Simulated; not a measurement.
# AlC₂+ (triplet): one geometry, many settings

What do other methods and options give for AlC₂+ (triplet) at this geometry, and how long do they take?

Computed with an electronic-structure code, Gaussian basis. Level: the settings change from run to run.

26 further runs of the same task are left out: 10 that didn't finish, 16 set aside as unsound or not needed.

## (1) What is computed

The geometry is a PBE0/def2-TZVP stationary point (not a proven minimum) of the parent state, kept for this charge and spin.

3 atoms, charge 1, spin multiplicity 3.

Atoms are counted from 1 here; the program's logs count them from 0.

Bond lengths: Al1–C2 1.883 Å, C2–C3 1.244 Å. Angles: Al1–C2–C3 180.0°.

## (2) MP2 on ROHF/STO-3G

File in.yaml:

```yaml
crystal:
  periodic: [false, false, false]
  atoms:
    - {symbol: Al, position_ang: [0.000000, 0.000000, 1.669700]}
    - {symbol: C, position_ang: [0.000000, 0.000000, -0.212900]}
    - {symbol: C, position_ang: [0.000000, 0.000000, -1.456800]}
basis:
  gaussian: {orbitals: STO-3G}
total_charge: 1
magnetization: {spin_polarized: false, initial_magnetization: 2}
correlation: {method: mp2, electrons: valence}
output: {forces: true}
```

The run is started by

```sh
$ dft run in.yaml --threads 1 --pin off --events-out ev --progress --plain --max-ram 2393MiB
```

Log:

```text
Functional definition: HF
  name "HF"
  cite "Fock, Z. Phys. 61, 126 (1930) doi:10.1007/BF01340294"
  parent pbe
  exchange = exact_x
  correlation = 0
228 factors; integrals over basis functions are off by at most 2.7e-5 eV
mean field evaluation 1: about -8526.3579 eV, gradient 1.7e1 eV
mean field evaluation 2: about -8526.3746 eV, gradient 1.7e1 eV
mean field evaluation 4: about -8528.0292 eV, gradient 5.8e0 eV
mean field evaluation 8: about -8528.5281 eV, gradient 2.0e-1 eV
mean field evaluation 16: about -8526.5329 eV, gradient 2.8e1 eV
mean field evaluation 32: about -8522.5276 eV, gradient 2.7e1 eV
mean field evaluation 64: about -8522.5623 eV, gradient 1.1e-6 eV
mean field evaluation 96: about -8528.5259 eV, gradient 8.4e-1 eV
mean field evaluation 128: about -8528.5208 eV, gradient 4.3e-2 eV
mean field -8529.18094378 eV, -313.4416183973 hartree, gradient 1.7e-6 eV, S^2 2.000000; 10 other end points of the search recorded, 0 dependent functions left out
unrestricted determinant -8529.89125703 eV, -313.4677219281 hartree, S^2 2.6397
7 core orbitals not correlated: weight in the atoms' cores, before any rotation towards them, 0.999 or more for the frozen orbitals, at most 0.000 for the correlated occupied ones
reference -8529.18094378 eV, -313.4416183973 hartree; 6, 4 occupied and 6, 8 virtual orbitals, 228 factors
second order -4.23709475 eV of doubles, -0.04971307 eV of singles
the calculation of the forces begins
Total energy: -8533.46775159 eV, -313.5991556787 hartree
Atom 0 at     0.000000     0.000000     1.669700 Å, force     0.000000    -0.000000    -1.425068 eV/Å
Atom 1 at     0.000000     0.000000    -0.212900 Å, force     0.000000     0.000000     1.486508 eV/Å
Atom 2 at     0.000000     0.000000    -1.456800 Å, force    -0.000000    -0.000000    -0.061440 eV/Å
Dipole moment:    -0.000000    -0.000000     1.209817 e Å
```

Run time: 1.2 s. Hardware: 1 thread of AMD EPYC, shared host.

## (3) CCSD/def2-SVP

Changes to in.yaml since step 2:

```diff
@@ -7,6 +7,6 @@
 basis:
-  gaussian: {orbitals: STO-3G}
+  gaussian: {orbitals: def2-SVP}
 total_charge: 1
 magnetization: {spin_polarized: false, initial_magnetization: 2}
-correlation: {method: mp2, electrons: valence}
-output: {forces: true}
+hamiltonian: {xc: {name: PBE0}}
+correlation: {method: ccsd, electrons: outside_noble_gas}
```

Same command.

Log (excerpt; [...] marks lines left out):

```text
Functional definition: PBE0
  name "PBE0"
  cite "Adamo & Barone, J. Chem. Phys. 110, 6158 (1999) doi:10.1063/1.478522"
  cite "Perdew, Burke & Ernzerhof, Phys. Rev. Lett. 77, 3865 (1996) doi:10.1103/PhysRevLett.77.3865"
  parent pbe
[...]
450 factors; integrals over basis functions are off by at most 1.0e-3 eV
[...]
mean field -8646.88345293 eV, -317.7671058270 hartree, gradient 3.4e-6 eV, S^2 2.000000; 4 other end points of the search recorded, 0 dependent functions left out
[...]
unrestricted determinant -8628.08728556 eV, -317.0763594166 hartree, S^2 2.5467
7 core orbitals not correlated: weight in the atoms' cores, before any rotation towards them, 1.000 or more for the frozen orbitals, at most 0.000 for the correlated occupied ones
reference -8627.20887498 eV, -317.0440784233 hartree; 6, 4 occupied and 33, 35 virtual orbitals, 450 factors
second order -6.95432408 eV of doubles, -0.27949572 eV of singles
cycle   1  -6.84064604 eV  change    3.9e-1 eV  update   9.7e-2
[...]
cycle  13  -7.29172934 eV  change   -5.0e-6 eV  update   1.2e-5
Total energy: -8634.50060432 eV, -317.3120445341 hartree
```

Wall time 7 s (1 thread of AMD EPYC, shared host).

From the report: correlation -7.2917 eV; T1 0.027; largest double amplitude 0.09. The orbitals are Kohn-Sham ones, so correlation energy and T1 don't compare with those on Hartree-Fock orbitals.

## (4) BCCD on ROHF/6-31G*

Changes to in.yaml since step 3:

```diff
@@ -7,6 +7,7 @@
 basis:
-  gaussian: {orbitals: def2-SVP}
+  gaussian: {orbitals: "6-31G*"}
 total_charge: 1
 magnetization: {spin_polarized: false, initial_magnetization: 2}
-hamiltonian: {xc: {name: PBE0}}
-correlation: {method: ccsd, electrons: outside_noble_gas}
+correlation: {method: bccd, electrons: valence}
+scf: {lower_state_search: off}
+output: {forces: true}
```

The command is unchanged.

Log (excerpt; [...] marks lines left out):

```text
Functional definition: HF
  name "HF"
  cite "Fock, Z. Phys. 61, 126 (1930) doi:10.1007/BF01340294"
  parent pbe
[...]
453 factors; integrals over basis functions are off by at most 9.1e-4 eV
[...]
mean field -8630.96046724 eV, -317.1819468961 hartree, gradient 2.2e-6 eV, S^2 2.000000; 0 other end points of the search recorded, 0 dependent functions left out
7 core orbitals not correlated: weight in the atoms' cores, before any rotation towards them, 1.000 or more for the frozen orbitals, at most 0.000 for the correlated occupied ones
reference -8630.96046724 eV, -317.1819468961 hartree; 6, 4 occupied and 36, 38 virtual orbitals, 453 factors
second order -6.66721340 eV of doubles, -0.06617038 eV of singles
cycle   1  -6.72902098 eV  change    7.3e-3 eV  update   9.3e-2
[...]
cycle  19  -7.13466881 eV  change   -8.6e-7 eV  update   6.2e-7
[...]
Total energy: -8638.09513605 eV, -317.4441411387 hartree
Atom 0 at     0.000000     0.000000     1.669700 Å, force    -0.000000     0.000000    -0.788691 eV/Å
Atom 1 at     0.000000     0.000000    -0.212900 Å, force    -0.000000     0.000000    -0.397686 eV/Å
Atom 2 at     0.000000     0.000000    -1.456800 Å, force    -0.000000    -0.000000     1.186377 eV/Å
Dipole moment:     0.000000    -0.000000     0.960813 e Å
Checks for a lower state left out: starts, cluster_reference, orbital_swaps, neighbouring_geometries, increment
```

Wall time 8.5 s (1 thread of AMD EPYC, shared host).

From the report: correlation -7.1347 eV; largest double amplitude 0.08.

## (5) MRCISD+Q(relaxed)(4,5)/6-31G

File in.yaml:

```yaml
crystal:
  periodic: [false, false, false]
  atoms:
    - {symbol: Al, position_ang: [0.000000, 0.000000, 1.669700]}
    - {symbol: C, position_ang: [0.000000, 0.000000, -0.212900]}
    - {symbol: C, position_ang: [0.000000, 0.000000, -1.456800]}
basis:
  gaussian: {orbitals: 6-31G, point_charges: [{charge: 0.50, position_ang: [3.801, 0.120, 0.617]}]}
total_charge: 1
magnetization: {spin_polarized: false, initial_magnetization: 2}
correlation: {method: fic_mrcisd_q_relaxed, electrons: outside_noble_gas, active_space: {window: {electrons: 4, orbitals: 5}, states: [{multiplicity: 3, weights: [0.5, 1]}, {multiplicity: 5, weights: [1]}], root: 1}}
```

Same command.

Log (excerpt; [...] marks lines left out):

```text
Functional definition: HF
  name "HF"
  cite "Fock, Z. Phys. 61, 126 (1930) doi:10.1007/BF01340294"
  parent pbe
[...]
660 factors; integrals over basis functions are off by at most 8.6e-8 eV
[...]
mean field -8628.32954293 eV, -317.0852622110 hartree, gradient 2.5e-6 eV, S^2 2.000000; 6 other end points of the search recorded, 0 dependent functions left out
reference -8628.32954293 eV, -317.0852622110 hartree; 13, 11 occupied and 18, 20 virtual orbitals, 660 factors
state -8629.01058308 eV, -317.1102899747 hartree
state -8628.20587682 eV, -317.0807175651 hartree
contracted CI cycle   1: correlation -0.00000000 eV, -0.0000000000 hartree, residual 1.56e1 eV
contracted CI cycle   2: correlation -3.90013393 eV, -0.1433272784 hartree, residual 4.05e0 eV
contracted CI cycle   3: correlation -4.28379582 eV, -0.1574265927 hartree, residual 1.73e0 eV
[...]
contracted CI cycle   5: correlation -4.02734232 eV, -0.1480021006 hartree, residual 2.90e-1 eV
contracted CI cycle   6: correlation -4.03016906 eV, -0.1481059812 hartree, residual 1.24e-1 eV
contracted CI cycle   7: correlation -4.03072923 eV, -0.1481265671 hartree, residual 5.95e-2 eV
contracted CI cycle   8: correlation -4.03086457 eV, -0.1481315409 hartree, residual 3.43e-2 eV
contracted CI cycle   9: correlation -4.03090767 eV, -0.1481331248 hartree, residual 1.75e-2 eV
contracted CI cycle  10: correlation -4.03091781 eV, -0.1481334974 hartree, residual 7.49e-3 eV
contracted CI cycle  11: correlation -4.03091958 eV, -0.1481335625 hartree, residual 2.83e-3 eV
contracted CI cycle  12: correlation -4.03091981 eV, -0.1481335709 hartree, residual 9.65e-4 eV
contracted CI cycle  13: correlation -4.03091984 eV, -0.1481335718 hartree, residual 2.95e-4 eV
state -8625.63662808 eV, -316.9862994153 hartree; corrected -8630.40112259 eV, -317.1613913590 hartree
Total energy: -8632.41441959 eV, -317.2353786593 hartree
```

Wall time 5.5 s (1 thread of AMD EPYC, shared host).

From the report: 100 determinants; active occupations (of the averaged states) 1.37, 1.17, 1.00, 0.45, 0.01.

## (6) HF/def2-SVP

File in.yaml:

```yaml
crystal:
  periodic: [false, false, false]
  atoms:
    - {symbol: Al, position_ang: [0.000000, 0.000000, 1.669700]}
    - {symbol: C, position_ang: [0.000000, 0.000000, -0.212900]}
    - {symbol: C, position_ang: [0.000000, 0.000000, -1.456800]}
basis:
  gaussian: {orbitals: def2-SVP}
total_charge: 1
magnetization: {spin_polarized: false, initial_magnetization: 2}
hamiltonian: {xc: hf, pseudopotentials: {relativity: none}}
scf: {lower_state_search: full}
output: {orbitals: {seedname: orbitals}}
```

Same command.

Log:

```text
Functional definition: HF
  name "HF"
  cite "Fock, Z. Phys. 61, 126 (1930) doi:10.1007/BF01340294"
  parent pbe
  exchange = exact_x
  correlation = 0
450 factors; integrals over basis functions are off by at most 1.0e-3 eV
mean field evaluation 1: about -8622.5499 eV, gradient 3.4e1 eV
mean field evaluation 2: about -8622.5630 eV, gradient 3.4e1 eV
mean field evaluation 4: about -8627.3915 eV, gradient 4.8e0 eV
mean field evaluation 8: about -8627.5484 eV, gradient 9.0e-2 eV
mean field evaluation 16: about -8627.1173 eV, gradient 1.1e0 eV
mean field evaluation 32: about -8627.1061 eV, gradient 1.2e0 eV
mean field evaluation 64: about -8539.6232 eV, gradient 1.5e2 eV
mean field evaluation 96: about -8627.1226 eV, gradient 2.2e-5 eV
mean field evaluation 128: about -8627.1204 eV, gradient 3.0e-1 eV
mean field -8627.54842987 eV, -317.0565568355 hartree, gradient 2.3e-5 eV, S^2 2.000000; 6 other end points of the search recorded, 0 dependent functions left out
reference -8627.54842987 eV, -317.0565568355 hartree; 13, 11 occupied and 33, 35 virtual orbitals, 450 factors
Total energy: -8627.54842987 eV, -317.0565568355 hartree
```

Wall time 2.3 s (1 thread of AMD EPYC, shared host).

## (7) BCCD on ROHF/cc-pVDZ

File in.yaml:

```yaml
crystal:
  periodic: [false, false, false]
  atoms:
    - {symbol: Al, position_ang: [0.000000, 0.000000, 1.669700]}
    - {symbol: C, position_ang: [0.000000, 0.000000, -0.212900]}
    - {symbol: C, position_ang: [0.000000, 0.000000, -1.456800]}
basis:
  gaussian: {orbitals: cc-pVDZ}
total_charge: 1
magnetization: {spin_polarized: false, initial_magnetization: 2}
correlation: {method: bccd, electrons: outside_noble_gas}
scf: {lower_state_search: off}
```

Same command.

Log (excerpt; [...] marks lines left out):

```text
Functional definition: HF
  name "HF"
  cite "Fock, Z. Phys. 61, 126 (1930) doi:10.1007/BF01340294"
  parent pbe
[...]
450 factors; integrals over basis functions are off by at most 5.4e-4 eV
[...]
mean field -8631.43283898 eV, -317.1993062373 hartree, gradient 1.0e-6 eV, S^2 2.000000; 0 other end points of the search recorded, 0 dependent functions left out
7 core orbitals not correlated: weight in the atoms' cores, before any rotation towards them, 1.000 or more for the frozen orbitals, at most 0.000 for the correlated occupied ones
reference -8631.43283898 eV, -317.1993062373 hartree; 6, 4 occupied and 33, 35 virtual orbitals, 450 factors
second order -6.57778454 eV of doubles, -0.06570676 eV of singles
cycle   1  -6.67681157 eV  change   -3.0e-2 eV  update   9.0e-2
[...]
cycle  15  -7.06125756 eV  change   -7.2e-7 eV  update   7.0e-6
Total energy: -8638.49409655 eV, -317.4588026665 hartree
Checks for a lower state left out: stability, starts, cluster_reference, orbital_swaps, neighbouring_geometries, increment
```

Wall time 2.3 s (1 thread of AMD EPYC, shared host).

From the report: correlation -7.0613 eV; largest double amplitude 0.08.

## (8) BCCD(T)/def2-SVP

File in.yaml:

```yaml
crystal:
  periodic: [false, false, false]
  atoms:
    - {symbol: Al, position_ang: [0.000000, 0.000000, 1.669700]}
    - {symbol: C, position_ang: [0.000000, 0.000000, -0.212900]}
    - {symbol: C, position_ang: [0.000000, 0.000000, -1.456800]}
basis:
  gaussian: {orbitals: def2-SVP}
total_charge: 1
magnetization: {spin_polarized: true, initial_magnetization: 2}
hamiltonian: {xc: {name: r2SCAN}}
correlation: {method: bccd_t, electrons: outside_noble_gas}
```

Same command.

Log (excerpt; [...] marks lines left out):

```text
Functional definition: r2SCAN
  name "r2SCAN"
  cite "Furness, Kaplan, Ning, Perdew & Sun, J. Phys. Chem. Lett. 11, 8208 (2020) doi:10.1021/acs.jpclett.0c02405"
  cite "Furness, Kaplan, Ning, Perdew & Sun, J. Phys. Chem. Lett. 11, 9248 (2020) doi:10.1021/acs.jpclett.0c03077"
  parent r2scan
[...]
450 factors; integrals over basis functions are off by at most 1.0e-3 eV
[...]
mean field -8650.81627182 eV, -317.9116342554 hartree, gradient 5.3e-6 eV, S^2 2.063184; 7 other end points of the search recorded, 0 dependent functions left out
7 core orbitals not correlated: weight in the atoms' cores, before any rotation towards them, 1.000 or more for the frozen orbitals, at most 0.000 for the correlated occupied ones
reference -8627.45714721 eV, -317.0532022596 hartree; 6, 4 occupied and 33, 35 virtual orbitals, 450 factors
second order -6.76865239 eV of doubles, -0.23878805 eV of singles
cycle   1  -6.66447281 eV  change    3.4e-1 eV  update   9.1e-2
[...]
cycle  14  -7.05774506 eV  change    1.5e-7 eV  update   1.1e-5
perturbative correction -0.42095122 eV, -0.0154696721 hartree
Total energy: -8634.93584350 eV, -317.3280392790 hartree
```

Run time: 13 s. Hardware: 1 thread of AMD EPYC, shared host.

From the report: ⟨S²⟩ of the determinant 2.063 (pure triplet: 2.00); correlation -7.4787 eV; largest double amplitude 0.09.

## (9) BCCD on UHF/cc-pVDZ

File in.yaml:

```yaml
crystal:
  periodic: [false, false, false]
  atoms:
    - {symbol: Al, position_ang: [0.000000, 0.000000, 1.669700]}
    - {symbol: C, position_ang: [0.000000, 0.000000, -0.212900]}
    - {symbol: C, position_ang: [0.000000, 0.000000, -1.456800]}
basis:
  gaussian: {orbitals: cc-pVDZ}
total_charge: 1
magnetization: {spin_polarized: true, initial_magnetization: 2}
hamiltonian: {pseudopotentials: {relativity: scalar}}
correlation: {method: bccd, electrons: valence}
scf: {lower_state_search: off}
```

The command is unchanged.

Log (excerpt; [...] marks lines left out):

```text
Functional definition: HF
  name "HF"
  cite "Fock, Z. Phys. 61, 126 (1930) doi:10.1007/BF01340294"
  parent pbe
[...]
450 factors; integrals over basis functions are off by at most 5.4e-4 eV
[...]
mean field -8643.45841670 eV, -317.6412380670 hartree, gradient 6.8e-6 eV, S^2 2.541082; 0 other end points of the search recorded, 0 dependent functions left out
7 core orbitals not correlated: weight in the atoms' cores, before any rotation towards them, 1.000 or more for the frozen orbitals, at most 0.000 for the correlated occupied ones
reference -8643.45841670 eV, -317.6412380670 hartree; 6, 4 occupied and 33, 35 virtual orbitals, 450 factors
second order -5.43795924 eV of doubles, -0.00000000 eV of singles
cycle   1  -5.85571560 eV  change   -4.2e-1 eV  update   1.1e-1
[...]
cycle  15  -6.54479211 eV  change    3.1e-6 eV  update   4.6e-6
Total energy: -8650.00320880 eV, -317.8817547408 hartree
Relativity: scalar
Checks for a lower state left out: stability, starts, cluster_reference, orbital_swaps, neighbouring_geometries, increment
```

Run time: 1.8 s. Hardware: 1 thread of AMD EPYC, shared host.

From the report: ⟨S²⟩ of the determinant 2.541 (pure triplet: 2.00); correlation -6.5448 eV; largest double amplitude 0.08. The determinant is far from a pure spin state, so its energy mixes those of several spin states (harmless only where they are near-degenerate, as at dissociation).

## (10) CCSD on ROHF/cc-pVDZ

File in.yaml:

```yaml
crystal:
  periodic: [false, false, false]
  atoms:
    - {symbol: Al, position_ang: [0.000000, 0.000000, 1.669700]}
    - {symbol: C, position_ang: [0.000000, 0.000000, -0.212900]}
    - {symbol: C, position_ang: [0.000000, 0.000000, -1.456800]}
basis:
  gaussian: {orbitals: cc-pVDZ, point_charges: [{charge: 0.50, position_ang: [3.321, 0.273, -0.018]}]}
total_charge: 1
magnetization: {spin_polarized: false, initial_magnetization: 2}
correlation: {method: ccsd, electrons: all}
```

Launched as before.

Log (excerpt; [...] marks lines left out):

```text
Functional definition: HF
  name "HF"
  cite "Fock, Z. Phys. 61, 126 (1930) doi:10.1007/BF01340294"
  parent pbe
[...]
450 factors; integrals over basis functions are off by at most 5.4e-4 eV
[...]
mean field -8629.67370312 eV, -317.1346591866 hartree, gradient 1.7e-6 eV, S^2 2.000000; 9 other end points of the search recorded, 0 dependent functions left out
[...]
determinant -8629.67370312 eV, -317.1346591866 hartree, with singles and doubles -8636.97508206 eV, -317.4029799137 hartree
determinant -8629.31597848 eV, -317.1215130487 hartree, with singles and doubles -8636.04517939 eV, -317.3688066210 hartree
determinant -8629.19416160 eV, -317.1170363608 hartree, with singles and doubles -8635.94232520 eV, -317.3650267993 hartree
determinant -8627.03725355 eV, -317.0377714522 hartree, with singles and doubles -8633.63961349 eV, -317.2804037045 hartree
unrestricted determinant -8630.17434568 eV, -317.1530574614 hartree, S^2 2.5219
reference -8629.67370312 eV, -317.1346591866 hartree; 13, 11 occupied and 33, 35 virtual orbitals, 450 factors
second order -6.81208589 eV of doubles, -0.06652224 eV of singles
cycle   1  -7.30185052 eV  change   -4.7e-4 eV  update   2.6e-3
[...]
cycle  11  -7.30539229 eV  change    1.8e-7 eV  update   1.6e-5
Total energy: -8636.97909541 eV, -317.4031274015 hartree
```

Run time: 21 s. Hardware: 1 thread of AMD EPYC, shared host.

From the report: correlation -7.3054 eV; T1 0.020; largest double amplitude 0.08.

## (11) The runs in one table

```csv
level,correlated,functions,energy (eV),time
MP2 on ROHF/STO-3G,valence,19,-8533.4678,1.2 s
CCSD/def2-SVP (on PBE0 orbitals),outside noble gas,46,-8634.5006,7 s
BCCD on ROHF/6-31G*,valence,49,-8638.0951,8.5 s
"MRCISD+Q(relaxed)(4,5)/6-31G (excited root 1 of an average, beside a point charge)",outside noble gas,31,-8632.4144,5.5 s
HF/def2-SVP,,46,-8627.5484,2.3 s
BCCD on ROHF/cc-pVDZ,outside noble gas,46,-8638.4941,2.3 s
BCCD(T)/def2-SVP (on r2SCAN orbitals),outside noble gas,46,-8634.9358,13 s
BCCD on UHF/cc-pVDZ (relativity set),valence,46,-8650.0032,1.8 s
CCSD on ROHF/cc-pVDZ (beside a point charge),all,46,-8636.9791,21 s
```

## (12) Results

| quantity | value |
| --- | --- |
| runs | 9 |
| quickest | MP2 on ROHF/STO-3G, 1.2 s |
| slowest | CCSD on ROHF/cc-pVDZ (beside a point charge), 21 s |

Total energies in different bases, with other cores or another treatment of relativity can't be set against each other. CCSD on ROHF/cc-pVDZ (beside a point charge) took 17 times as long as MP2 on ROHF/STO-3G; the jobs differ in more than the method.
